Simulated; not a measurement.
**P2H3 (doublet): correlated methods under varied settings**

Aim: run P2H3 (doublet) at one geometry under a spread of methods and options, and see what each costs and gives.

The runs use an electronic-structure code, Gaussian basis; the settings change from run to run.

25 further runs of the same task are left out: 11 that didn't finish, 14 set aside as unsound or not needed.

### Step 1. What is computed

The geometry is a PBE0/def2-TZVP stationary point (not a proven minimum).

5 atoms, charge 0, spin multiplicity 2.

Atoms are counted from 1 here; the program's logs count them from 0.

Bond lengths: P1–P2 2.172 Å, P1–H3 1.420 Å, P1–H4 1.417 Å, P2–H5 1.425 Å. Angles: P2–P1–H3 99.9°, P2–P1–H4 97.1°, H3–P1–H4 95.4°, P1–P2–H5 91.8°.

Coordinates:

```tsv
atom	x (Å)	y (Å)	z (Å)
P1	0.0931	0.0492	1.0585
P2	-0.0442	-0.0816	-1.1051
H3	-1.0474	0.8514	1.3273
H4	-0.5417	-1.1846	1.3483
H5	0.0868	1.3303	-1.2438
```

### Step 2. CCSD/cc-pVDZ

File in.yaml:

```yaml
crystal:
  periodic: [false, false, false]
  atoms:
    - {symbol: P, position_ang: [0.093115, 0.049154, 1.058475]}
    - {symbol: P, position_ang: [-0.044225, -0.081602, -1.105068]}
    - {symbol: H, position_ang: [-1.047425, 0.851426, 1.327277]}
    - {symbol: H, position_ang: [-0.541730, -1.184578, 1.348326]}
    - {symbol: H, position_ang: [0.086751, 1.330267, -1.243818]}
basis:
  gaussian: {orbitals: cc-pVDZ}
magnetization: {spin_polarized: false, initial_magnetization: 1}
hamiltonian: {xc: {name: PBE}}
correlation: {method: ccsd, electrons: valence}
```

Started as:

```sh
$ dft run in.yaml --threads 1 --pin off --events-out ev --progress --plain --max-ram 2393MiB
```

The log of the run, shortened:

```text
Functional definition: PBE
  name "PBE"
  cite "Perdew, Burke & Ernzerhof, Phys. Rev. Lett. 77, 3865 (1996) doi:10.1103/PhysRevLett.77.3865"
  parent pbe
[...]
517 factors; integrals over basis functions are off by at most 1.2e-3 eV
[...]
mean field -18616.46419717 eV, -684.1424405535 hartree, gradient 4.5e-6 eV, S^2 0.750000; 0 other end points of the search recorded, 0 dependent functions left out
10 core orbitals not correlated: weight in the atoms' cores, before any rotation towards them, 1.000 or more for the frozen orbitals, at most 0.000 for the correlated occupied ones
reference -18590.04649843 eV, -683.1716080314 hartree; 7, 6 occupied and 34, 35 virtual orbitals, 517 factors
second order -6.61239531 eV of doubles, -0.37843761 eV of singles
cycle   1  -7.53932910 eV  change   -5.5e-1 eV  update   6.8e-2
[...]
cycle  12  -7.83493176 eV  change    1.4e-6 eV  update   6.4e-6
Total energy: -18597.88143019 eV, -683.4595364628 hartree
```

It took 7 s on 1 thread of Intel Xeon at 2.50GHz, shared host.

From the report: correlation -7.8349 eV; T1 0.026; largest double amplitude 0.04. The orbitals are Kohn-Sham ones, so correlation energy and T1 don't compare with those on Hartree-Fock orbitals.

### Step 3. CCSD(T) on UHF/6-31G*

in.yaml: that of step 2 with these lines changed.

```diff
@@ -9,5 +9,4 @@
 basis:
-  gaussian: {orbitals: cc-pVDZ}
-magnetization: {spin_polarized: false, initial_magnetization: 1}
-hamiltonian: {xc: {name: PBE}}
-correlation: {method: ccsd, electrons: valence}
+  gaussian: {orbitals: "6-31G*"}
+magnetization: {spin_polarized: true, initial_magnetization: 1}
+correlation: {method: ccsd_t, electrons: valence}
```

The command is unchanged.

The log of the run, shortened:

```text
Functional definition: HF
  name "HF"
  cite "Fock, Z. Phys. 61, 126 (1930) doi:10.1007/BF01340294"
  parent pbe
[...]
426 factors; integrals over basis functions are off by at most 9.9e-4 eV
[...]
mean field -18589.61260098 eV, -683.1556625940 hartree, gradient 2.3e-6 eV, S^2 0.764362; 1 other end points of the search recorded, 0 dependent functions left out
determinant -18589.61260098 eV, -683.1556625940 hartree, with singles and doubles -18595.80993156 eV, -683.3834102920 hartree
determinant -18586.88417528 eV, -683.0553947990 hartree, with singles and doubles -18593.16350394 eV, -683.2861558710 hartree
10 core orbitals not correlated: weight in the atoms' cores, before any rotation towards them, 1.000 or more for the frozen orbitals, at most 0.000 for the correlated occupied ones
reference -18589.61260098 eV, -683.1556625940 hartree; 7, 6 occupied and 27, 28 virtual orbitals, 426 factors
second order -5.09631817 eV of doubles, -0.00000000 eV of singles
cycle   1  -6.19735170 eV  change   -2.1e-5 eV  update   1.1e-3
[...]
cycle   8  -6.19759170 eV  change    7.6e-6 eV  update   3.8e-6
perturbative correction -0.18605168 eV, -0.0068372730 hartree
Total energy: -18595.99624436 eV, -683.3902571612 hartree
```

It took 5.5 s on 1 thread of Intel Xeon at 2.50GHz, shared host.

From the report: ⟨S²⟩ of the determinant 0.764 (pure doublet: 0.75); correlation -6.3836 eV; T1 0.018; largest double amplitude 0.05.

### Step 4. BCCD/STO-3G

in.yaml: that of step 3 with these lines changed.

```diff
@@ -9,4 +9,5 @@
 basis:
-  gaussian: {orbitals: "6-31G*"}
+  gaussian: {orbitals: STO-3G, point_charges: [{charge: -0.50, position_ang: [4.061, -0.005, -0.792]}]}
 magnetization: {spin_polarized: true, initial_magnetization: 1}
-correlation: {method: ccsd_t, electrons: valence}
+hamiltonian: {xc: {name: PBE}}
+correlation: {method: bccd, electrons: all}
```

Same command.

The log of the run, shortened:

```text
Functional definition: PBE
  name "PBE"
  cite "Perdew, Burke & Ernzerhof, Phys. Rev. Lett. 77, 3865 (1996) doi:10.1103/PhysRevLett.77.3865"
  parent pbe
[...]
231 factors; integrals over basis functions are off by at most 3.0e-5 eV
[...]
mean field -18404.97488777 eV, -676.3703517855 hartree, gradient 5.5e-6 eV, S^2 0.751530; 0 other end points of the search recorded, 0 dependent functions left out
reference -18381.79618248 eV, -675.5185500771 hartree; 17, 16 occupied and 4, 5 virtual orbitals, 231 factors
second order -1.93527554 eV of doubles, -0.35407926 eV of singles
cycle   1  -2.71609420 eV  change   -4.3e-1 eV  update   5.9e-2
[...]
cycle   9  -2.96911936 eV  change    1.7e-5 eV  update   3.4e-5
Total energy: -18384.76530184 eV, -675.6276632012 hartree
```

Run time: 2.9 s. Hardware: 1 thread of Intel Xeon at 2.50GHz, shared host.

From the report: ⟨S²⟩ of the determinant 0.752 (pure doublet: 0.75); correlation -2.9691 eV; largest double amplitude 0.06.

### Step 5. HF/cc-pVDZ

File in.yaml:

```yaml
crystal:
  periodic: [false, false, false]
  atoms:
    - {symbol: P, position_ang: [0.093115, 0.049154, 1.058475]}
    - {symbol: P, position_ang: [-0.044225, -0.081602, -1.105068]}
    - {symbol: H, position_ang: [-1.047425, 0.851426, 1.327277]}
    - {symbol: H, position_ang: [-0.541730, -1.184578, 1.348326]}
    - {symbol: H, position_ang: [0.086751, 1.330267, -1.243818]}
basis:
  gaussian: {orbitals: cc-pVDZ}
magnetization: {spin_polarized: false, initial_magnetization: 1}
hamiltonian: {xc: hf}
scf: {lower_state_search: off}
output: {forces: true, orbitals: {seedname: orbitals}}
```

Same command.

The log of the run, shortened:

```text
Functional definition: HF
  name "HF"
  cite "Fock, Z. Phys. 61, 126 (1930) doi:10.1007/BF01340294"
  parent pbe
[...]
517 factors; integrals over basis functions are off by at most 1.2e-3 eV
[...]
mean field -18590.65444218 eV, -683.1939495520 hartree, gradient 1.0e-6 eV, S^2 0.750000; 0 other end points of the search recorded, 0 dependent functions left out
[...]
reference -18590.65444218 eV, -683.1939495520 hartree; 17, 16 occupied and 34, 35 virtual orbitals, 517 factors
Total energy: -18590.65444218 eV, -683.1939495520 hartree
Atom 0 at     0.093115     0.049154     1.058475 Å, force    -0.069904    -0.093455     0.846428 eV/Å
Atom 1 at    -0.044225    -0.081602    -1.105068 Å, force    -0.053565     0.175171    -0.698153 eV/Å
Atom 2 at    -1.047425     0.851426     1.327277 Å, force     0.050477     0.001440    -0.057157 eV/Å
Atom 3 at    -0.541730    -1.184578     1.348326 Å, force     0.065737    -0.001371     0.047481 eV/Å
Atom 4 at     0.086751     1.330267    -1.243818 Å, force     0.007254    -0.081784    -0.138600 eV/Å
Dipole moment:    -0.149153     0.087570     0.056305 e Å
Checks for a lower state left out: stability, starts, cluster_reference, orbital_swaps, neighbouring_geometries, increment
```

Wall time 1.7 s (1 thread of Intel Xeon at 2.50GHz, shared host).

### Step 6. BCCD on UHF/def2-SVP

in.yaml: that of step 5 with these lines changed.

```diff
@@ -9,6 +9,4 @@
 basis:
-  gaussian: {orbitals: cc-pVDZ}
-magnetization: {spin_polarized: false, initial_magnetization: 1}
-hamiltonian: {xc: hf}
-scf: {lower_state_search: off}
-output: {forces: true, orbitals: {seedname: orbitals}}
+  gaussian: {orbitals: def2-SVP, point_charges: [{charge: -0.50, position_ang: [2.888, -0.036, 0.539]}]}
+magnetization: {spin_polarized: true, initial_magnetization: 1}
+correlation: {method: bccd, electrons: outside_noble_gas}
```

Same command.

The log of the run, shortened:

```text
Functional definition: HF
  name "HF"
  cite "Fock, Z. Phys. 61, 126 (1930) doi:10.1007/BF01340294"
  parent pbe
[...]
476 factors; integrals over basis functions are off by at most 1.3e-3 eV
[...]
mean field -18584.83205138 eV, -682.9799806367 hartree, gradient 9.3e-6 eV, S^2 0.764867; 1 other end points of the search recorded, 0 dependent functions left out
determinant -18584.83205138 eV, -682.9799806367 hartree, with singles and doubles -18592.00244850 eV, -683.2434878703 hartree
determinant -18582.01156781 eV, -682.8763297772 hartree, with singles and doubles -18589.28481687 eV, -683.1436167502 hartree
10 core orbitals not correlated: weight in the atoms' cores, before any rotation towards them, 1.000 or more for the frozen orbitals, at most 0.000 for the correlated occupied ones
reference -18584.83205138 eV, -682.9799806367 hartree; 7, 6 occupied and 34, 35 virtual orbitals, 476 factors
second order -6.01046717 eV of doubles, -0.00000000 eV of singles
cycle   1  -7.16157183 eV  change    8.8e-3 eV  update   5.3e-3
[...]
cycle   9  -7.15943801 eV  change    5.2e-6 eV  update   1.1e-5
Total energy: -18591.99148940 eV, -683.2430851309 hartree
```

Run time: 7.5 s. Hardware: 1 thread of Intel Xeon at 2.50GHz, shared host.

From the report: ⟨S²⟩ of the determinant 0.765 (pure doublet: 0.75); correlation -7.1594 eV; largest double amplitude 0.03.

### Step 7. CCSDTQ on ROHF/STO-3G

in.yaml: that of step 6 with these lines changed.

```diff
@@ -9,4 +9,5 @@
 basis:
-  gaussian: {orbitals: def2-SVP, point_charges: [{charge: -0.50, position_ang: [2.888, -0.036, 0.539]}]}
-magnetization: {spin_polarized: true, initial_magnetization: 1}
-correlation: {method: bccd, electrons: outside_noble_gas}
+  gaussian: {orbitals: STO-3G}
+magnetization: {spin_polarized: false, initial_magnetization: 1}
+hamiltonian: {pseudopotentials: {relativity: none}}
+correlation: {method: ccsdtq, electrons: outside_noble_gas}
```

Launched as before.

The log of the run, shortened:

```text
Functional definition: HF
  name "HF"
  cite "Fock, Z. Phys. 61, 126 (1930) doi:10.1007/BF01340294"
  parent pbe
[...]
352 factors; integrals over basis functions are off by at most 2.6e-8 eV
[...]
mean field -18382.22303698 eV, -675.5342366907 hartree, gradient 3.9e-6 eV, S^2 0.750000; 0 other end points of the search recorded, 0 dependent functions left out
10 core orbitals not correlated: weight in the atoms' cores, before any rotation towards them, 1.000 or more for the frozen orbitals, at most 0.000 for the correlated occupied ones
reference -18382.22303698 eV, -675.5342366907 hartree; 7, 6 occupied and 4, 5 virtual orbitals, 352 factors
second order -1.65724827 eV of doubles, -0.01950152 eV of singles
cycle   1  -2.17017278 eV  change   -4.9e-1 eV  update   6.4e-2
[...]
cycle  14  -2.48295601 eV  change   -2.9e-7 eV  update   8.7e-7
Total energy: -18384.70599299 eV, -675.6254836412 hartree
```

Run time: 41 s. Hardware: 1 thread of Intel Xeon at 2.50GHz, shared host.

From the report: correlation -2.4830 eV; T1 0.013; largest double amplitude 0.07.

### Step 8. CISD/6-31++G**

in.yaml: that of step 7 with these lines changed.

```diff
@@ -9,5 +9,6 @@
 basis:
-  gaussian: {orbitals: STO-3G}
+  gaussian: {orbitals: "6-31++G**"}
 magnetization: {spin_polarized: false, initial_magnetization: 1}
 hamiltonian: {pseudopotentials: {relativity: none}}
-correlation: {method: ccsdtq, electrons: outside_noble_gas}
+correlation: {active_space: {ras: {orbitals: [6, 1, 47], electrons: 13, max_holes: 2, max_particles: 2}, fixed_orbitals: true}}
+accuracy: high
```

Launched as before.

The log of the run:

```text
Functional definition: HF
  name "HF"
  cite "Fock, Z. Phys. 61, 126 (1930) doi:10.1007/BF01340294"
  parent pbe
  exchange = exact_x
  correlation = 0
1264 factors; integrals over basis functions are off by at most 4.1e-9 eV
mean field evaluation 1: about -18588.6180 eV, gradient 1.1e1 eV
mean field evaluation 2: about -18588.6586 eV, gradient 1.1e1 eV
mean field evaluation 4: about -18589.6919 eV, gradient 1.5e0 eV
mean field evaluation 8: about -18589.7124 eV, gradient 1.3e-1 eV
mean field evaluation 16: about -18589.7128 eV, gradient 7.3e-8 eV
mean field -18589.71276197 eV, -683.1593434426 hartree, gradient 7.3e-8 eV, S^2 0.750000; 0 other end points of the search recorded, 0 dependent functions left out
reference -18589.71276197 eV, -683.1593434426 hartree; 17, 16 occupied and 47, 48 virtual orbitals, 1264 factors
state -18596.02432086 eV, -683.3912889534 hartree
Total energy: -18596.02432086 eV, -683.3912889534 hartree
```

Run time: 34 s. Hardware: 1 thread of Intel Xeon at 2.50GHz, shared host.

From the report: 207,042 determinants.

### Step 9. HF/def2-mTZVP

in.yaml: that of step 8 with these lines changed.

```diff
@@ -9,6 +9,5 @@
 basis:
-  gaussian: {orbitals: "6-31++G**"}
+  gaussian: {orbitals: def2-mTZVP}
 magnetization: {spin_polarized: false, initial_magnetization: 1}
-hamiltonian: {pseudopotentials: {relativity: none}}
-correlation: {active_space: {ras: {orbitals: [6, 1, 47], electrons: 13, max_holes: 2, max_particles: 2}, fixed_orbitals: true}}
-accuracy: high
+hamiltonian: {xc: hf}
+output: {orbitals: {seedname: orbitals}}
```

Same command.

The log of the run:

```text
Functional definition: HF
  name "HF"
  cite "Fock, Z. Phys. 61, 126 (1930) doi:10.1007/BF01340294"
  parent pbe
  exchange = exact_x
  correlation = 0
457 factors; integrals over basis functions are off by at most 1.0e-3 eV
mean field evaluation 1: about -18589.4876 eV, gradient 1.1e1 eV
mean field evaluation 2: about -18589.4923 eV, gradient 1.1e1 eV
mean field evaluation 4: about -18590.5321 eV, gradient 1.6e0 eV
mean field evaluation 8: about -18590.5544 eV, gradient 8.7e-4 eV
mean field -18590.55435956 eV, -683.1902715835 hartree, gradient 8.8e-6 eV, S^2 0.750000; 0 other end points of the search recorded, 0 dependent functions left out
reference -18590.55435956 eV, -683.1902715835 hartree; 17, 16 occupied and 36, 37 virtual orbitals, 457 factors
Total energy: -18590.55435956 eV, -683.1902715835 hartree
```

Wall time 1.4 s (1 thread of Intel Xeon at 2.50GHz, shared host).

### Step 10. BCCD(T)/def2-mTZVP

in.yaml: that of step 9 with these lines changed.

```diff
@@ -11,3 +11,4 @@
 magnetization: {spin_polarized: false, initial_magnetization: 1}
-hamiltonian: {xc: hf}
-output: {orbitals: {seedname: orbitals}}
+hamiltonian: {xc: {name: PBE}, pseudopotentials: {relativity: scalar}}
+correlation: {method: bccd_t, electrons: outside_noble_gas}
+output: {forces: true}
```

Same command.

The log of the run, shortened:

```text
Functional definition: PBE
  name "PBE"
  cite "Perdew, Burke & Ernzerhof, Phys. Rev. Lett. 77, 3865 (1996) doi:10.1103/PhysRevLett.77.3865"
  parent pbe
[...]
457 factors; integrals over basis functions are off by at most 1.0e-3 eV
[...]
mean field -18656.36419961 eV, -685.6087385978 hartree, gradient 6.6e-6 eV, S^2 0.750000; 0 other end points of the search recorded, 0 dependent functions left out
10 core orbitals not correlated: weight in the atoms' cores, before any rotation towards them, 1.000 or more for the frozen orbitals, at most 0.000 for the correlated occupied ones
reference -18629.61102177 eV, -684.6255774462 hartree; 7, 6 occupied and 36, 37 virtual orbitals, 457 factors
second order -5.78202473 eV of doubles, -0.40458712 eV of singles
cycle   1  -6.66698534 eV  change   -4.9e-1 eV  update   7.4e-2
[...]
cycle  14  -6.96646917 eV  change    2.5e-6 eV  update   1.4e-6
perturbative correction -0.22142937 eV, -0.0081373794 hartree
[...]
Total energy: -18636.79892032 eV, -684.8897278457 hartree
Relativity: scalar
Atom 0 at     0.093115     0.049154     1.058475 Å, force     0.116495    -0.021010     0.403787 eV/Å
Atom 1 at    -0.044225    -0.081602    -1.105068 Å, force    -0.002335    -0.127709    -0.440987 eV/Å
Atom 2 at    -1.047425     0.851426     1.327277 Å, force    -0.095347     0.095503     0.064021 eV/Å
Atom 3 at    -0.541730    -1.184578     1.348326 Å, force    -0.031791    -0.113580     0.075402 eV/Å
Atom 4 at     0.086751     1.330267    -1.243818 Å, force     0.012978     0.166797    -0.102222 eV/Å
Dipole moment:    -0.165595     0.093949     0.092239 e Å
```

It took 23 s on 1 thread of Intel Xeon at 2.50GHz, shared host.

From the report: correlation -7.1879 eV; largest double amplitude 0.03.

### Step 11. The runs in one table

Where basis and cores are those of an earlier UCCSDT(Q)/cc-pVDZ run (-18598.3161 eV), and the state is the same kind, the miss against it is given.

```tsv
level	correlated	functions	energy (eV)	from UCCSDT(Q) (meV)	time
CCSD/cc-pVDZ (on PBE orbitals)	valence	51	-18597.8814	434.7	7 s
CCSD(T) on UHF/6-31G*	valence	44	-18595.9962		5.5 s
BCCD/STO-3G (beside a point charge, on PBE orbitals)	all	21	-18384.7653		2.9 s
HF/cc-pVDZ		51	-18590.6544	7661.7	1.7 s
BCCD on UHF/def2-SVP (beside a point charge)	outside noble gas	51	-18591.9915		7.5 s
CCSDTQ on ROHF/STO-3G	outside noble gas	21	-18384.7060		41 s
CISD/6-31++G**	outside noble gas	64	-18596.0243		34 s
HF/def2-mTZVP		53	-18590.5544		1.4 s
BCCD(T)/def2-mTZVP (on PBE orbitals, relativity set)	outside noble gas	53	-18636.7989		23 s
```

### Step 12. Results

| quantity | value |
| --- | --- |
| runs | 9 |
| quickest | HF/def2-mTZVP, 1.4 s |
| slowest | CCSDTQ on ROHF/STO-3G, 41 s |

**Reading.** Total energies in different bases, with other cores or another treatment of relativity can't be set against each other. CCSDTQ on ROHF/STO-3G took 30 times as long as HF/def2-mTZVP; the jobs differ in more than the method. Hartree-Fock, CASSCF and CASCI lack dynamic correlation by design. Cores frozen from Kohn-Sham orbitals shift the total energy.
